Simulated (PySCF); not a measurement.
# C2H4 (ethylene) at 6 levels

Aim: a comparison of 6 runs (M06-2X/STO-3G, SVWN5/STO-3G, wB97X-V/STO-3G, UMP2/STO-3G, CCSDT/STO-3G, CCSD(T)/STO-3G) of C2H4 (ethylene). 

The results are computed with PySCF 2.14.0.

2 further runs of the same task are left out: 2 set aside as unsound or not needed.

**What is known from experiment.**

Ethylene is a planar molecule of D₂h symmetry, its two CH₂ groups joined by a σ and a π bond, and the spin–spin couplings map this framework. They were measured by ¹³C NMR on gaseous, doubly enriched ¹³C₂H₄ at room temperature and extrapolated to zero density. The one-bond couplings are ¹J(C,C) = 67.92 ± 0.02 Hz and ¹J(C,H) = 156.03 ± 0.02 Hz, and ²J(C,H) is −2.55 Hz [1]. Between protons the coupling is 2.53 Hz within a CH₂ group, 11.81 Hz cis and 19.18 Hz trans across the double bond, each ± 0.02 Hz [1]. The absolute shieldings of the isolated molecule, referenced to external liquid TMS, are 64.367 ± 0.003 ppm for ¹³C and 25.462 ± 0.002 ppm for ¹H [1].

The molecular symmetry divides the vibrations into infrared-active and infrared-inactive sets. Gas-phase fundamentals quoted from earlier work include the active modes ν₇ (CH₂ wag) at 949.3, ν₁₂ (CH₂ scissoring) at 1443.5, ν₁₁ (CH stretch) at 2988.7 and ν₉ (CH stretch) at 3105.5 cm⁻¹, and the inactive ν₈ at 943 and ν₃ (scissoring) at 1342 cm⁻¹ [4]. Anharmonicity is decisive for the CH stretches, whose harmonic wavenumbers lie higher by roughly 150 cm⁻¹.

Condensed surroundings move these bands unevenly. For ethylene held in a type I clathrate hydrate at 6 K, tentative assignments put ν₇ at 949.54, a component of ν₁₂ at 1434.79, ν₁₁ at 2974.33 and ν₉ at 3090.16 cm⁻¹ [4]. The wag is thus almost unmoved, while the CH stretches fall by 14–15 cm⁻¹. Bands tentatively given to ν₈ (937.25), ν₄ (1023.79), ν₆ (1222.66) and ν₃ (1338.13 cm⁻¹) also appear there [4], presumably because the water cage lowers the symmetry. Ethylene formed by adding hydrogen atoms to C₂H₂ ice at 10 K shows ν₇ at 956 and ν₁₂ at 1437 cm⁻¹ in reflection–absorption spectra [3]; the wag is here about 7 cm⁻¹ above its gas value.

Ethylene gas flowing in argon over activated carbon gave bands at 950, 1420, 2970 and 3129 cm⁻¹ [5]. The first agrees with ν₇. The others lie 19–24 cm⁻¹ from the nearest infrared-active gas-phase fundamentals listed here, possibly because they mark maxima of rotational envelopes, and are doubtful as band origins.

The π electrons give rise to the first strong absorption in the vacuum ultraviolet. At 1 mbar, ethylene gas shows a doublet with peaks at 172.8 and 174.1 nm [6], or 7.1–7.2 eV. The peaks stand on a continuum, and added argon shifts them to the red [6]. They fall where the π→3s Rydberg transition is known to begin, overlapping the broad π→π* band, so neither is a vertical π→π* energy.

Although it has no dipole moment, the neutral molecule binds a positron: resonant annihilation in low-pressure gas gives a binding energy of 20 ± 10 meV, the wide error bar reflecting additional uncertainties in the measurement [2].

Sources

[1] "Gas-Phase Studies of NMR Shielding and Indirect Spin–Spin Coupling in 13C-Enriched Ethane and Ethylene" (2024, doi:10.3390/molecules29184460)
[2] "Effect of chlorination on positron binding to hydrocarbons: experiment and theory" (2021, arXiv:2104.05338)
[3] "Formation of complex molecules in translucent clouds: Acetaldehyde, vinyl alcohol, ketene, and ethanol via nonenergetic processing of C2H2 ice" (2020, arXiv:2002.06971)
[4] "Infrared spectroscopy of clathrate hydrates for planetary science: the ethylene case" (2021, arXiv:2104.07107)
[5] "Ethylene Elimination Using Activated Carbons Obtained from Baru (Dipteryx alata vog.) Waste and Impregnated with Copper Oxide" (2024, doi:10.3390/molecules29122717)
[6] "Absorption spectroscopy of xenon and ethylene-noble gas mixtures at high pressure: Towards Bose-Einstein condensation of vacuum ultraviolet photons" (2016, arXiv:1608.00502)

The runs below aren't set against these values.

### Step 1. Starting point

C2H4 has 6 atoms, charge 0, and is taken as a singlet. SMILES: `C=C`. The C1–H4 distance was set to 1.302 Å, away from the relaxed value.

Bond lengths: C1–C2 1.323 Å, C1–H3 1.085 Å, C2–H5 1.085 Å, C2–H6 1.085 Å. Angles: C1–C2–H5 121.7°, C1–C2–H6 121.7°, C2–C1–H3 121.7°, H5–C2–H6 116.7°. A long bond or contact: C1–H4 1.302 Å.

### Step 2. The energy at M06-2X/STO-3G (run 1)

job.py

```python
from pyscf import gto, dft

system = gto.M(
    atom='''
C     -0.033430    -0.574096     0.056752
C      0.141500     0.705784     0.342382
H      0.085990    -1.346896     0.808512
H     -0.357440    -0.969100    -1.140500
H      0.021920     1.478584    -0.409338
H      0.411520     1.034934     1.340052
''',
    spin=0,
    basis='sto-3g',
    verbose=3,
    max_memory=1860,
)

mf = dft.RKS(system)
mf.xc = 'm06-2x'
mf.conv_tol = 1e-10
mf.grids.level = 5
mf.kernel()
if not mf.converged:
    mf = mf.newton().run(mf.mo_coeff, mf.mo_occ)

e_final = mf.e_tot
print('E = %.10f Eh' % e_final)
```

On the command line:

```
$ OMP_NUM_THREADS=1 python job.py
```

What it wrote:

```text
converged SCF energy = -77.5836663878883
E = -77.5836663879 Eh
```

Run time: 2.9 s. Hardware: 1 thread of Arm Neoverse V1, shared host; peak memory 0.18 GiB.

### Step 3. The energy at SVWN5/STO-3G (run 2)

geometry.xyz

```xyz
6
C2H4
C     -0.033430    -0.574096     0.056752
C      0.141500     0.705784     0.342382
H      0.085990    -1.346896     0.808512
H     -0.357440    -0.969100    -1.140500
H      0.021920     1.478584    -0.409338
H      0.411520     1.034934     1.340052
```

run.py

```python
from pyscf import gto, dft

mol = gto.M(
    atom='geometry.xyz',
    basis='sto-3g',
    max_memory=1860,
    verbose=4,
)

mf = dft.RKS(mol, xc='svwn')
mf.grids.level = 5
mf.conv_tol = 1e-10
mf.kernel()
if not mf.converged:
    mf = mf.newton().run(mf.mo_coeff, mf.mo_occ)

e_tot = mf.e_tot
print('E = %.10f Eh' % e_tot)
```

On the command line:

```
$ OMP_NUM_THREADS=1 python run.py
```

What it wrote:

```text
PySCF version 2.14.0

[... 72 lines left out ...]
converged SCF energy = -76.8356437088539
E = -76.8356437089 Eh
```

It took 1.8 s on 1 thread of Arm Neoverse V1, shared host; peak memory 0.14 GiB.

Run 3 isn't shown in full; the table further down has it.

### Step 4. A single-point energy at UMP2/STO-3G (run 4)

calc.py

```python
from pyscf import gto, scf, mp

mol = gto.M(
    atom='''
C       -0.033430      -0.574096       0.056752
C        0.141500       0.705784       0.342382
H        0.085990      -1.346896       0.808512
H       -0.357440      -0.969100      -1.140500
H        0.021920       1.478584      -0.409338
H        0.411520       1.034934       1.340052
''',
    verbose=3,
    basis='sto-3g',
    max_memory=1860,
)

hf = scf.UHF(mol)
hf.conv_tol = 1e-10
hf.kernel()
if not hf.converged:
    hf = hf.newton().run(hf.mo_coeff, hf.mo_occ)
for _ in range(3):
    mo, _, stable, _ = hf.stability(return_status=True)
    if stable:
        break
    hf.kernel(hf.make_rdm1(mo, hf.mo_occ))

pt = mp.MP2(hf, frozen=2).run()
e_final = pt.e_tot
print('E(%s) = %.9f' % ('MP2', e_final))
```

On the command line:

```
$ OMP_NUM_THREADS=1 python calc.py
```

What it wrote:

```text
converged SCF energy = -77.0429889408733  <S^2> = 1.2629897e-12  2S+1 = 1
<class 'pyscf.scf.uhf.UHF'> wavefunction is stable in the internal stability analysis
E(UMP2) = -77.1706121262159  E_corr = -0.127623185342652
E(SCS-UMP2) = -77.1819151853261  E_corr = -0.138926244452879
E(MP2) = -77.170612126
```

It took 0.78 s on 1 thread of Arm Neoverse V1, shared host; peak memory 0.12 GiB.

Run 5 isn't shown in full; the table further down has it.

### Step 5. The energy at CCSD(T)/STO-3G (run 6)

job.py

```python
from pyscf import gto, scf, cc

mol = gto.M(
    atom=[
    ('C', (-0.033430, -0.574096, 0.056752)),
    ('C', (0.141500, 0.705784, 0.342382)),
    ('H', (0.085990, -1.346896, 0.808512)),
    ('H', (-0.357440, -0.969100, -1.140500)),
    ('H', (0.021920, 1.478584, -0.409338)),
    ('H', (0.411520, 1.034934, 1.340052)),
],
    basis='sto-3g',
    verbose=3,
    max_memory=1860,
    spin=0,
)

mf = scf.RHF(mol)
mf.conv_tol = 1e-10
mf.kernel()
if not mf.converged:
    mf = mf.newton().run(mf.mo_coeff, mf.mo_occ)

mycc = cc.CCSD(mf, frozen=2)
mycc.kernel()
e_t = mycc.ccsd_t()
e_final = mycc.e_tot + e_t
print('E(%s) = %.9f' % ('CCSD(T)', e_final))
```

On the command line:

```
$ OMP_NUM_THREADS=1 python job.py
```

What it wrote:

```text
converged SCF energy = -77.0429889408737
E(CCSD) = -77.21202833410734  E_corr = -0.1690393932336207
CCSD(T) correction = -0.00079658523749201
E(CCSD(T)) = -77.212824919
```

Run time: 0.77 s. Hardware: 1 thread of Arm Neoverse V1, shared host; peak memory 0.1 GiB.

### Step 6. Overview of the runs

```
run           level  nlc grid  integration grid  energy (Eh)  dipole moment (D) of the reference  HOMO energy (eV)  LUMO energy (eV)  wall time
  1   M06-2X/STO-3G         –                 5   -77.583666                                0.04             -7.40              4.98      2.9 s
  2    SVWN5/STO-3G         –                 5   -76.835644                                0.04             -4.76              2.37      1.8 s
  3  wB97X-V/STO-3G         1                 5   -77.579355                                0.04             -8.64              6.30       16 s
  4     UMP2/STO-3G         –                 –   -77.170612                                0.05             -8.89              8.88     0.78 s
  5    CCSDT/STO-3G         –                 –   -77.212991                                0.05             -8.89              8.88     0.99 s
  6  CCSD(T)/STO-3G         –                 –   -77.212825                                0.05             -8.89              8.88     0.77 s
```

### Step 7. What came out

```
                                          quantity         value
                               run 6: total energy  -77.21282 Eh
       run 6: dipole moment (Hartree–Fock density)        0.05 D
        run 6: HOMO energy (Hartree–Fock orbitals)      -8.89 eV
        run 6: LUMO energy (Hartree–Fock orbitals)       8.88 eV
      run 6: HOMO–LUMO gap (Hartree–Fock orbitals)      17.77 eV
run 6: correlation energy (2 core orbitals frozen)    -169.8 mEh
                             run 6: (T) correction     -0.80 mEh
                              run 6: T1 diagnostic         0.002
```

Over runs 1, 2, 3 the HOMO–LUMO gap runs from 7.13 eV (SVWN5/STO-3G) to 14.94 eV (wB97X-V/STO-3G). Totals of different functionals can't be ranked against each other. In runs 1, 2, 3, 4, 5, 6 the basis is minimal, so the values are rough. All runs together took 23 s, the longest 16 s.
